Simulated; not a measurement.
# PbO$_{2}$: computed property card

PbO2:
```yaml
crystal:
  lattice:
    - [4.97584, 0.00000, 0.00000]
    - [0.00000, 4.97584, 0.00000]
    - [0.00000, 0.00000, 3.35932]
  atoms:
    - { symbol: Pb, position: [0.00000, 0.00000, 0.00000] }
    - { symbol: Pb, position: [0.50000, 0.50000, 0.50000] }
    - { symbol: O, position: [0.30762, 0.30762, 0.00000] }
    - { symbol: O, position: [0.19238, 0.80762, 0.50000] }
    - { symbol: O, position: [0.69238, 0.69238, 0.00000] }
    - { symbol: O, position: [0.80762, 0.19238, 0.50000] }
```

Space group P4_2/mnm (No. 136), rutile; conventional cell a = 4.9758 Å, b = 4.9758 Å, c = 3.3593 Å, α = 90.00°, β = 90.00°, γ = 90.00°.

Method: HSE06 in a plane-wave PAW code. Structure relaxed to zero pressure with the same functional. Other levels are named where they apply.

### Cell and energy

```
Quantity             Result
---------------  ----------
Volume per atom    13.86 Å³
Density          9.55 g/cm³
```

### Electronic structure

```
Quantity                                                                                           Value
----------------------------------------  --------------------------------------------------------------
Band gap                                                                              0.28 eV (indirect)
Valence-band maximum                                                                                at R
Conduction-band minimum                                                                             at Γ
Smallest direct gap on the standard path                                                         0.40 eV
Gap with spin–orbit coupling              0.30 eV (at the special points and the edges found without it)
```

### Mechanics

```
Property                             Result
----------------------------------  -------
Bulk modulus (Birch–Murnaghan fit)  142 GPa
Pressure derivative B′                  5.9
```

### Charges

```
Item                         Value
-------------  -------------------
Bader charges  Pb +2.25, O -1.13 e
```

Measured values beside these (the calculation is for a static lattice, so differences also hold thermal and zero-point effects unless the basis says static lattice):

```tsv
quantity	measured	HSE06	basis and source
a (Å)	4.958	4.976	room temperature; as given in Zenji Hiroi, Progress in Solid State Chemistry (2015), arXiv:1503.02262
c (Å)	3.388	3.359	room temperature; as given in Zenji Hiroi, Progress in Solid State Chemistry (2015), arXiv:1503.02262
```

The HSE06 relaxation kept the symmetry of its start. The hybrid was solved on a coarse mesh, the path and, where they were found, the r²SCAN edge points; its band edges are the extreme levels among these. Spin–orbit coupling is left out wherever it is not named.

Potentials: the later of the program's two PAW sets.
